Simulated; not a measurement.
**B2HF+ (doublet): one geometry, many settings**

What do other methods and options give for B2HF+ (doublet) at this geometry, and how long do they take?

The runs use an electronic-structure code, Gaussian basis; the settings change from run to run.

28 further runs of the same task are left out: 12 that didn't finish, 16 set aside as unsound or not needed.

### 1 The geometry

The geometry is a PBE0/def2-TZVP stationary point (not a proven minimum) of the parent state, kept for this charge and spin.

4 atoms, charge 1, spin multiplicity 2.

Atoms are counted from 1 here; the program's logs count them from 0.

Bond lengths: B1–B2 1.633 Å, B2–F3 1.328 Å, B2–H4 1.205 Å. Angles: B1–B2–F3 125.5°, B1–B2–H4 114.3°, F3–B2–H4 120.2°.

Geometry (Å):

```xyz
4

B     0.0000   -0.2860    1.6155
B     0.0000    0.4445    0.1548
F     0.0000   -0.1777   -1.0181
H     0.0000    1.6488    0.2021
```

### 2 BCCD(T) on ROHF/6-31G

in.yaml reads:

```yaml
crystal:
  periodic: [false, false, false]
  atoms:
    - {symbol: B, position_ang: [0.000000, -0.285996, 1.615495]}
    - {symbol: B, position_ang: [0.000000, 0.444539, 0.154784]}
    - {symbol: F, position_ang: [0.000000, -0.177695, -1.018097]}
    - {symbol: H, position_ang: [0.000000, 1.648828, 0.202133]}
basis:
  gaussian: {orbitals: 6-31G, fitting: {mean_field: def2-universal-jkfit}}
total_charge: 1
magnetization: {spin_polarized: false, initial_magnetization: 1}
correlation: {method: bccd_t, electrons: all, diis_vectors: 12}
accuracy: high
scf: {lower_state_search: off}
output: {forces: true}
```

On the command line:

```console
$ dft run in.yaml --threads 1 --pin off --events-out ev --progress --plain --max-ram 2393MiB
```

Output (excerpt; [...] marks lines left out):

```text
Functional definition: HF
  name "HF"
  cite "Fock, Z. Phys. 61, 126 (1930) doi:10.1007/BF01340294"
  parent pbe
[...]
245 factors; integrals over basis functions are off by at most 5.0e-2 eV
[...]
mean field -4052.89348181 eV, -148.9410883067 hartree, gradient 1.5e-8 eV, S^2 0.750000; 0 other end points of the search recorded, 0 dependent functions left out
reference -4052.89348181 eV, -148.9410883067 hartree; 10, 9 occupied and 19, 20 virtual orbitals, 245 factors
second order -5.32337826 eV of doubles, -0.01547342 eV of singles
cycle   1  -5.40282518 eV  change   -6.4e-2 eV  update   1.0e-1
[...]
cycle  29  -5.81790282 eV  change  -4.0e-10 eV  update   1.4e-9
perturbative correction -0.18920202 eV, -0.0069530459 hartree
[...]
Total energy: -4058.90058665 eV, -149.1618453376 hartree
Atom 0 at     0.000000    -0.285996     1.615495 Å, force     0.000000    -1.620783     2.886423 eV/Å
Atom 1 at     0.000000     0.444539     0.154784 Å, force    -0.000000     2.490915    -2.556961 eV/Å
Atom 2 at     0.000000    -0.177695    -1.018097 Å, force    -0.000000    -0.756042    -0.558028 eV/Å
Atom 3 at     0.000000     1.648828     0.202133 Å, force     0.000000    -0.114090     0.228566 eV/Å
Dipole moment:     0.000000    -0.010280     1.283445 e Å
Checks for a lower state left out: starts, cluster_reference, orbital_swaps, neighbouring_geometries, increment
```

Wall time 27 s (1 thread of Intel Xeon at 2.50GHz, shared host).

From the report: correlation -6.0071 eV; largest double amplitude 0.06.

### 3 CCSDT on ROHF/6-31G

in.yaml reads:

```yaml
crystal:
  periodic: [false, false, false]
  atoms:
    - {symbol: B, position_ang: [0.000000, -0.285996, 1.615495]}
    - {symbol: B, position_ang: [0.000000, 0.444539, 0.154784]}
    - {symbol: F, position_ang: [0.000000, -0.177695, -1.018097]}
    - {symbol: H, position_ang: [0.000000, 1.648828, 0.202133]}
basis:
  gaussian: {orbitals: 6-31G}
total_charge: 1
magnetization: {spin_polarized: false, initial_magnetization: 1}
correlation: {method: ccsdt, electrons: valence}
scf: {lower_state_search: light}
```

Launched as before.

Output (excerpt; [...] marks lines left out):

```text
Functional definition: HF
  name "HF"
  cite "Fock, Z. Phys. 61, 126 (1930) doi:10.1007/BF01340294"
  parent pbe
[...]
620 factors; integrals over basis functions are off by at most 1.7e-7 eV
[...]
mean field -4052.89397131 eV, -148.9411062953 hartree, gradient 2.3e-6 eV, S^2 0.750000; 3 other end points of the search recorded, 0 dependent functions left out
[...]
determinant -4052.89397131 eV, -148.9411062953 hartree, with singles and doubles -4058.65811219 eV, -149.1529345655 hartree
determinant -4050.75468825 eV, -148.8624890929 hartree, with singles and doubles -4056.95567204 eV, -149.0903710440 hartree
determinant -4049.96629175 eV, -148.8335160561 hartree, with singles and doubles -4056.04999354 eV, -149.0570879731 hartree
3 core orbitals not correlated: weight in the atoms' cores, before any rotation towards them, 1.000 or more for the frozen orbitals, at most 0.000 for the correlated occupied ones
reference -4052.89397131 eV, -148.9411062953 hartree; 7, 6 occupied and 19, 20 virtual orbitals, 620 factors
second order -5.22913918 eV of doubles, -0.01538308 eV of singles
cycle   1  -5.32672477 eV  change   -8.2e-2 eV  update   1.1e-1
[...]
cycle  23  -5.93450302 eV  change    3.2e-7 eV  update   1.3e-6
Total energy: -4058.82847432 eV, -149.1591952586 hartree
```

It took 28 s on 1 thread of Intel Xeon at 2.50GHz, shared host.

From the report: correlation -5.9345 eV; T1 0.030; largest double amplitude 0.06.

### 4 HF/cc-pVDZ

in.yaml: that of step 3 with these lines changed.

```diff
@@ -8,6 +8,6 @@
 basis:
-  gaussian: {orbitals: 6-31G}
+  gaussian: {orbitals: cc-pVDZ}
 total_charge: 1
 magnetization: {spin_polarized: false, initial_magnetization: 1}
-correlation: {method: ccsdt, electrons: valence}
-scf: {lower_state_search: light}
+hamiltonian: {xc: hf}
+output: {forces: true, orbitals: {seedname: orbitals}}
```

Same command.

Output (excerpt; [...] marks lines left out):

```text
Functional definition: HF
  name "HF"
  cite "Fock, Z. Phys. 61, 126 (1930) doi:10.1007/BF01340294"
  parent pbe
[...]
435 factors; integrals over basis functions are off by at most 1.0e-3 eV
[...]
mean field -4054.30227119 eV, -148.9928603613 hartree, gradient 3.3e-5 eV, S^2 0.750000; 0 other end points of the search recorded, 0 dependent functions left out
[...]
reference -4054.30227119 eV, -148.9928603613 hartree; 10, 9 occupied and 37, 38 virtual orbitals, 435 factors
Total energy: -4054.30227119 eV, -148.9928603613 hartree
Atom 0 at     0.000000    -0.285996     1.615495 Å, force     0.000000    -1.609175     2.617375 eV/Å
Atom 1 at     0.000000     0.444539     0.154784 Å, force    -0.000000     1.527173    -4.851161 eV/Å
Atom 2 at     0.000000    -0.177695    -1.018097 Å, force     0.000000     0.413615     1.987057 eV/Å
Atom 3 at     0.000000     1.648828     0.202133 Å, force    -0.000000    -0.331613     0.246729 eV/Å
Dipole moment:    -0.000000    -0.041469     1.418389 e Å
```

Run time: 3.2 s. Hardware: 1 thread of Intel Xeon at 2.50GHz, shared host.

### 5 CCSD on ROHF/cc-pVDZ

in.yaml: that of step 4 with these lines changed.

```diff
@@ -8,6 +8,6 @@
 basis:
-  gaussian: {orbitals: cc-pVDZ}
+  gaussian: {orbitals: cc-pVDZ, point_charges: [{charge: 1.00, position_ang: [3.340, 0.675, 0.619]}]}
 total_charge: 1
 magnetization: {spin_polarized: false, initial_magnetization: 1}
-hamiltonian: {xc: hf}
-output: {forces: true, orbitals: {seedname: orbitals}}
+correlation: {method: ccsd, electrons: outside_noble_gas}
+output: {forces: true}
```

Launched as before.

Output (excerpt; [...] marks lines left out):

```text
Functional definition: HF
  name "HF"
  cite "Fock, Z. Phys. 61, 126 (1930) doi:10.1007/BF01340294"
  parent pbe
[...]
435 factors; integrals over basis functions are off by at most 1.0e-3 eV
[...]
mean field -4050.17214378 eV, -148.8410809787 hartree, gradient 8.2e-6 eV, S^2 0.750000; 4 other end points of the search recorded, 0 dependent functions left out
[...]
determinant -4050.17214378 eV, -148.8410809787 hartree, with singles and doubles -4058.82172847 eV, -149.1589473529 hartree
determinant -4048.33764975 eV, -148.7736645664 hartree, with singles and doubles -4057.49722601 eV, -149.1102727853 hartree
determinant -4047.29221626 eV, -148.7352455942 hartree, with singles and doubles -4056.37766689 eV, -149.0691297467 hartree
3 core orbitals not correlated: weight in the atoms' cores, before any rotation towards them, 1.000 or more for the frozen orbitals, at most 0.000 for the correlated occupied ones
reference -4050.17214378 eV, -148.8410809787 hartree; 7, 6 occupied and 37, 38 virtual orbitals, 435 factors
second order -7.93920900 eV of doubles, -0.02101194 eV of singles
cycle   1  -8.65322324 eV  change   -3.6e-3 eV  update   2.6e-3
[...]
cycle  17  -8.65575447 eV  change   -1.4e-6 eV  update   6.8e-7
[...]
Total energy: -4058.82789825 eV, -149.1591740882 hartree
Atom 0 at     0.000000    -0.285996     1.615495 Å, force    -0.560379    -1.901431     3.199979 eV/Å
Atom 1 at     0.000000     0.444539     0.154784 Å, force    -0.895218     1.287174    -4.901974 eV/Å
Atom 2 at     0.000000    -0.177695    -1.018097 Å, force     0.200983     0.245982     1.547484 eV/Å
Atom 3 at     0.000000     1.648828     0.202133 Å, force     0.190859     0.140934     0.319610 eV/Å
Dipole moment:    -0.181528    -0.054760     1.227495 e Å
```

Run time: 34 s. Hardware: 1 thread of Intel Xeon at 2.50GHz, shared host.

From the report: correlation -8.6558 eV; T1 0.030; largest double amplitude 0.05.

### 6 BCCD(T)/cc-pVDZ

in.yaml reads:

```yaml
crystal:
  periodic: [false, false, false]
  atoms:
    - {symbol: B, position_ang: [0.000000, -0.285996, 1.615495]}
    - {symbol: B, position_ang: [0.000000, 0.444539, 0.154784]}
    - {symbol: F, position_ang: [0.000000, -0.177695, -1.018097]}
    - {symbol: H, position_ang: [0.000000, 1.648828, 0.202133]}
basis:
  gaussian: {orbitals: cc-pVDZ}
total_charge: 1
magnetization: {spin_polarized: true, initial_magnetization: 1}
hamiltonian: {xc: {name: r2SCAN}}
correlation: {method: bccd_t, electrons: valence}
scf: {lower_state_search: off}
output: {forces: true}
```

Same command.

Output (excerpt; [...] marks lines left out):

```text
Functional definition: r2SCAN
  name "r2SCAN"
  cite "Furness, Kaplan, Ning, Perdew & Sun, J. Phys. Chem. Lett. 11, 8208 (2020) doi:10.1021/acs.jpclett.0c02405"
  cite "Furness, Kaplan, Ning, Perdew & Sun, J. Phys. Chem. Lett. 11, 9248 (2020) doi:10.1021/acs.jpclett.0c03077"
  parent r2scan
[...]
435 factors; integrals over basis functions are off by at most 1.0e-3 eV
[...]
mean field -4071.10237431 eV, -149.6102527635 hartree, gradient 9.5e-6 eV, S^2 0.753641; 0 other end points of the search recorded, 0 dependent functions left out
3 core orbitals not correlated: weight in the atoms' cores, before any rotation towards them, 1.000 or more for the frozen orbitals, at most 0.000 for the correlated occupied ones
reference -4053.74134111 eV, -148.9722465613 hartree; 7, 6 occupied and 37, 38 virtual orbitals, 435 factors
second order -8.51390055 eV of doubles, -0.42034673 eV of singles
cycle   1  -8.59071980 eV  change    3.2e-1 eV  update   1.2e-1
[...]
cycle  19  -9.10862216 eV  change   -1.5e-7 eV  update   4.5e-7
perturbative correction -0.24871832 eV, -0.0091402296 hartree
[...]
Total energy: -4063.09868159 eV, -149.3161224811 hartree
Atom 0 at     0.000000    -0.285996     1.615495 Å, force    -0.000000    -1.661240     3.011022 eV/Å
Atom 1 at     0.000000     0.444539     0.154784 Å, force     0.000000     1.460759    -4.652063 eV/Å
Atom 2 at     0.000000    -0.177695    -1.018097 Å, force     0.000000     0.109645     1.274291 eV/Å
Atom 3 at     0.000000     1.648828     0.202133 Å, force     0.000000     0.090835     0.366750 eV/Å
Dipole moment:    -0.000000    -0.022030     1.205569 e Å
Checks for a lower state left out: starts, cluster_reference, orbital_swaps, neighbouring_geometries, increment
```

Run time: 44 s. Hardware: 1 thread of Intel Xeon at 2.50GHz, shared host; peak memory 0.26 GiB.

From the report: ⟨S²⟩ of the determinant 0.754 (pure doublet: 0.75); correlation -9.3573 eV; largest double amplitude 0.05.

### 7 All runs side by side

Where basis and cores are those of an earlier UCCSDT(Q)/cc-pVDZ run (-4063.1739 eV), and the state is the same kind, the miss against it is given.

| level | correlated | functions | energy (eV) | from UCCSDT(Q) (meV) | time |
| --- | --- | --- | --- | --- | --- |
| BCCD(T) on ROHF/6-31G | all | 29 | -4058.9006 |  | 27 s |
| CCSDT on ROHF/6-31G | valence | 29 | -4058.8285 |  | 28 s |
| HF/cc-pVDZ |  | 47 | -4054.3023 | 8871.7 | 3.2 s |
| CCSD on ROHF/cc-pVDZ (beside a point charge) | outside noble gas | 47 | -4058.8279 |  | 34 s |
| BCCD(T)/cc-pVDZ (on r2SCAN orbitals) | valence | 47 | -4063.0987 | 75.2 | 44 s |

### 8 What came out

| quantity | value |
| --- | --- |
| runs | 5 |
| quickest | HF/cc-pVDZ, 3.2 s |
| slowest | BCCD(T)/cc-pVDZ (on r2SCAN orbitals), 44 s |

Total energies in different bases, with other cores or another treatment of relativity can't be set against each other. BCCD(T)/cc-pVDZ (on r2SCAN orbitals) took 13 times as long as HF/cc-pVDZ; the jobs differ in more than the method. Hartree-Fock, CASSCF and CASCI lack dynamic correlation by design. Cores frozen from Kohn-Sham orbitals shift the total energy.
